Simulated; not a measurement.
### Question
SrO (rock salt, Fm-3m) is relaxed with the unnamed program at the PBEsol level (PAW). What lattice parameters of the conventional cell result?

### Answer
a = 5.122 Å.

### Question
Is it a metal or does it have a gap at this level?

### Answer
A gap of 3.20 eV, indirect.

Measured, for comparison: a (Å) 5.160 [room temperature; 300 K; as given in Juan A. Santana, Jaron T. Krogel, Paul R. C. Kent et al., The Journal of Chemical Physics (2016), arXiv:1608.06321] against 5.122. The calculation is for a static lattice.

The cell was relaxed with PBEsol under the symmetry of its start. Scalar-relativistic: spin–orbit coupling is off unless named, which matters more the heavier the elements.

Potentials: the later of the program's two PAW sets.
